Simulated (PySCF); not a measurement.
# One shape, several levels: C2H3FO (acetyl fluoride)

Aim: a comparison of 4 runs (B2PLYP/aug-cc-pVDZ, B3LYP/aug-cc-pVDZ, BHLYP/aug-cc-pVDZ, PBE0/aug-cc-pVDZ) of C2H3FO (acetyl fluoride). Input form: a Python script.

Program for the calculation: PySCF 2.14.0.

1 further run of the same task is left out (set aside as unsound or not needed).

## (1) The structure to begin with

The species is C2H3FO (7 atoms), meant as a singlet with charge 0. SMILES: `CC(=O)F`. The C1–H6 distance was set to 1.419 Å, away from the relaxed value.

Bond lengths: C1–C2 1.488 Å, C2–O3 1.179 Å, C2–F4 1.351 Å, C1–H5 1.087 Å, C1–H7 1.092 Å. Angles: C1–C2–O3 129.2°, C1–C2–F4 110.5°, O3–C2–F4 120.2°, C2–C1–H5 109.9°, C2–C1–H7 109.4°, H5–C1–H7 110.4°. A long bond or contact: C1–H6 1.419 Å.

## (2) A single-point energy at B2PLYP/aug-cc-pVDZ (run 1)

Input file calc.py:

```python
from pyscf import gto, dft, mp

molecule = gto.Mole()
molecule.atom = '''
C      0.276708     0.254507     0.523683
C     -0.903492     0.205107    -0.380537
O     -2.044012     0.073767    -0.111727
F     -0.519292     0.337087    -1.669357
H     -0.043282     0.147557     1.556703
H      1.180650    -0.783140     0.176830
H      0.801108     1.201867     0.384653
'''
molecule.verbose = 4
molecule.charge = 0
molecule.max_memory = 1860
molecule.basis = 'aug-cc-pvdz'
molecule.build()

mf = dft.RKS(molecule)
mf.xc = '0.53*HF + 0.47*B88, 0.73*LYP'
mf.grids.level = 5
mf.conv_tol = 1e-10
mf.kernel()
if not mf.converged:
    mf = mf.newton().run(mf.mo_coeff, mf.mo_occ)

pt = mp.MP2(mf, frozen=4).run()
e_tot = mf.e_tot + 0.27 * pt.e_corr
print('PT2 part  %.8f' % (0.27 * pt.e_corr))
print('E = %.10f Eh' % e_tot)
```

Command:

```console
OMP_NUM_THREADS=1 python calc.py
```

Log:

```text
PySCF version 2.14.0

[... 79 lines left out ...]
converged SCF energy = -252.66036538104
[... 1 line left out ...]
******** <class 'pyscf.mp.mp2.RMP2'> ********
nocc = 12, nmo = 115
frozen orbitals 4
E(RMP2) = -253.49317286193  E_corr = -0.832807480890154
E(SCS-RMP2) = -253.469374746177  E_corr = -0.809009365136454
E_corr(same-spin) = -0.219645706075074
E_corr(oppo-spin) = -0.61316177481508
PT2 part  -0.22485802
E = -252.8852234009 Eh
```

It took 26 s on 1 thread of Arm Neoverse V1, shared host; peak memory 0.65 GiB.

## (3) A single-point energy at B3LYP/aug-cc-pVDZ (run 2)

Input file run.py:

```python
from pyscf import gto, dft

system = gto.M(
    atom=[
    ('C', (0.276708, 0.254507, 0.523683)),
    ('C', (-0.903492, 0.205107, -0.380537)),
    ('O', (-2.044012, 0.073767, -0.111727)),
    ('F', (-0.519292, 0.337087, -1.669357)),
    ('H', (-0.043282, 0.147557, 1.556703)),
    ('H', (1.180650, -0.783140, 0.176830)),
    ('H', (0.801108, 1.201867, 0.384653)),
],
    charge=0,
    max_memory=1860,
    spin=0,
    verbose=3,
    basis='aug-cc-pvdz',
)

calc0 = dft.RKS(system, xc='b3lyp')
calc0.conv_tol = 1e-10
calc0.grids.level = 5
calc0.kernel()
if not calc0.converged:
    calc0 = calc0.newton().run(calc0.mo_coeff, calc0.mo_occ)

energy = calc0.e_tot
print('Final energy', energy)
```

Command:

```console
OMP_NUM_THREADS=1 python run.py
```

Log:

```text
converged SCF energy = -253.096255196698
Final energy -253.09625519669783
```

It took 26 s on 1 thread of Arm Neoverse V1, shared host; peak memory 0.65 GiB.

Run 3 isn't shown in full; the table further down has it.

## (4) A single-point energy at PBE0/aug-cc-pVDZ (run 4)

Input file input.py:

```python
from pyscf import gto, dft

mol = gto.M(
    atom='''
C        0.276708       0.254507       0.523683
C       -0.903492       0.205107      -0.380537
O       -2.044012       0.073767      -0.111727
F       -0.519292       0.337087      -1.669357
H       -0.043282       0.147557       1.556703
H        1.180650      -0.783140       0.176830
H        0.801108       1.201867       0.384653
''',
    spin=0,
    max_memory=1860,
    basis='aug-cc-pvdz',
    charge=0,
    verbose=4,
)

mf = dft.RKS(mol)
mf.xc = 'pbe0'
mf.grids.level = 5
mf.conv_tol = 1e-10
mf.kernel()
if not mf.converged:
    mf = mf.newton().run(mf.mo_coeff, mf.mo_occ)

etot = mf.e_tot
print('E = %.10f Eh' % etot)
```

Command:

```console
OMP_NUM_THREADS=1 python input.py
```

Log:

```text
PySCF version 2.14.0

[INPUT] num. atoms = 7
[INPUT] num. electrons = 32
[INPUT] charge = 0
[INPUT] spin (= nelec alpha-beta = 2S) = 0
[INPUT] symmetry False subgroup None
[INPUT] Mole.unit = angstrom
[INPUT] Symbol           X                Y                Z      unit          X                Y                Z       unit  Magmom
[INPUT]  1 C      0.276708000000   0.254507000000   0.523683000000 AA    0.522902336476   0.480948526785   0.989617446091 Bohr   0.0
[INPUT]  2 C     -0.903492000000   0.205107000000  -0.380537000000 AA   -1.707352435736   0.387596056231  -0.719110710264 Bohr   0.0
[INPUT]  3 O     -2.044012000000   0.073767000000  -0.111727000000 AA   -3.862622875324   0.139399427031  -0.211133430719 Bohr   0.0
[INPUT]  4 F     -0.519292000000   0.337087000000  -1.669357000000 AA   -0.981319658678   0.637002110151  -3.154627534126 Bohr   0.0
[INPUT]  5 H     -0.043282000000   0.147557000000   1.556703000000 AA   -0.081791126123   0.278842317762   2.941742327289 Bohr   0.0
[INPUT]  6 H      1.180650000000  -0.783140000000   0.176830000000 AA    2.231105148968  -1.479920117192   0.334160270607 Bohr   0.0
[INPUT]  7 H      0.801108000000   1.201867000000   0.384653000000 AA    1.513874716198   2.271199468153   0.726888822992 Bohr   0.0

nuclear repulsion = 118.113740828264
number of shells = 47
number of NR pGTOs = 173
number of NR cGTOs = 119
basis = aug-cc-pvdz
ecp = {}

******** <class 'pyscf.dft.rks.RKS'> ********
method = RKS
initial guess = minao
damping factor = 0
level_shift factor = 0
DIIS = <class 'pyscf.scf.diis.CDIIS'>
diis_start_cycle = 1
diis_space = 8
diis_damp = 0
SCF conv_tol = 1e-10
SCF conv_tol_grad = None
SCF max_cycles = 50
direct_scf = True
direct_scf_tol = 1e-13
XC library pyscf.dft.libxc version 7.0.0
    S. Lehtola, C. Steigemann, M. J.T. Oliveira, and M. A.L. Marques.,  SoftwareX 7, 1–5 (2018)
XC functionals = pbe0
radial grids:
    Treutler-Ahlrichs [JCP 102, 346 (1995); DOI:10.1063/1.469408] (M4) radial grids

becke partition: Becke, JCP 88, 2547 (1988); DOI:10.1063/1.454033
pruning grids: <function nwchem_prune>
grids dens level: 5
symmetrized grids: False
atomic radii adjust function: <function treutler_atomic_radii_adjust>
small_rho_cutoff = 0
Set gradient conv threshold to 1e-05
Initial guess from minao.
tot grids = 243432
init E= -253.207816925874
  HOMO = -0.372086584458172  LUMO = -0.0724920466993941  gap/eV = 8.15238
cycle= 1 E= -252.692233061765  delta_E= 0.516  |g|= 0.83  |ddm|= 3.13
  HOMO = -0.196672180595597  LUMO = -0.0418695516420877  gap/eV = 4.21239
cycle= 2 E= -252.301182342386  delta_E= 0.391  |g|= 1.66  |ddm|= 1.98
  HOMO = -0.334144046066264  LUMO = -0.0420231494959227  gap/eV = 7.94901
cycle= 3 E= -252.819275468592  delta_E= -0.518  |g|= 0.215  |ddm|= 1.49
  HOMO = -0.329125770457054  LUMO = -0.0417010271517473  gap/eV = 7.82123
cycle= 4 E= -252.827076897251  delta_E= -0.0078  |g|= 0.0663  |ddm|= 0.168
  HOMO = -0.33280623606649  LUMO = -0.041656843118373  gap/eV = 7.92258
cycle= 5 E= -252.827723028281  delta_E= -0.000646  |g|= 0.017  |ddm|= 0.0437
  HOMO = -0.331548420182963  LUMO = -0.0402434422171281  gap/eV = 7.92681
cycle= 6 E= -252.827792971432  delta_E= -6.99e-05  |g|= 0.00427  |ddm|= 0.0186
  HOMO = -0.331905679312908  LUMO = -0.0402549254693847  gap/eV = 7.93622
cycle= 7 E= -252.82779694865  delta_E= -3.98e-06  |g|= 0.000741  |ddm|= 0.00404
  HOMO = -0.332092908615483  LUMO = -0.040313740871281  gap/eV = 7.93972
cycle= 8 E= -252.827797065104  delta_E= -1.16e-07  |g|= 0.000255  |ddm|= 0.000833
  HOMO = -0.332056783927453  LUMO = -0.0402885426012949  gap/eV = 7.93942
cycle= 9 E= -252.827797080894  delta_E= -1.58e-08  |g|= 2.87e-05  |ddm|= 0.000329
  HOMO = -0.332061044201485  LUMO = -0.0402907530542223  gap/eV = 7.93947
cycle= 10 E= -252.827797081104  delta_E= -2.09e-10  |g|= 4.86e-06  |ddm|= 3.5e-05
  HOMO = -0.332060603393238  LUMO = -0.0402904460702178  gap/eV = 7.93947
cycle= 11 E= -252.827797081109  delta_E= -5.29e-12  |g|= 2.04e-06  |ddm|= 7.6e-06
  HOMO = -0.332061214375486  LUMO = -0.0402904787299594  gap/eV = 7.93949
Extra cycle  E= -252.827797081107  delta_E= 1.59e-12  |g|= 3.93e-06  |ddm|= 4.74e-06
converged SCF energy = -252.827797081107
E = -252.8277970811 Eh
```

It took 26 s on 1 thread of Arm Neoverse V1, shared host; peak memory 0.64 GiB.

## (5) The series

```csv
run,level,frozen core orbitals,energy (Eh),dipole moment (D),HOMO energy (eV),LUMO energy (eV),wall time
1,B2PLYP/aug-cc-pVDZ,4,-252.885223,3.06,-10.66,-0.11,26 s
2,B3LYP/aug-cc-pVDZ,–,-253.096255,2.93,-8.79,-1.41,26 s
3,BHLYP/aug-cc-pVDZ,–,-252.966668,3.07,-10.70,-0.31,26 s
4,PBE0/aug-cc-pVDZ,–,-252.827797,2.94,-9.04,-1.10,26 s
```

## (6) Results

| quantity | value |
| --- | --- |
| run 4: total energy | -252.82780 Eh |
| run 4: dipole moment | 2.94 D |
| run 4: HOMO energy | -9.04 eV |
| run 4: LUMO energy | -1.10 eV |
| run 4: HOMO–LUMO gap | 7.94 eV |

The dipole moment (its size) runs from 2.93 D (B3LYP/aug-cc-pVDZ) to 3.07 D (BHLYP/aug-cc-pVDZ). The HOMO–LUMO gap runs from 7.38 eV (B3LYP/aug-cc-pVDZ) to 10.55 eV (B2PLYP/aug-cc-pVDZ). A double hybrid's value is that of its SCF part. Totals of different functionals can't be ranked against each other. All runs together took 1.7 min, the longest 26 s.
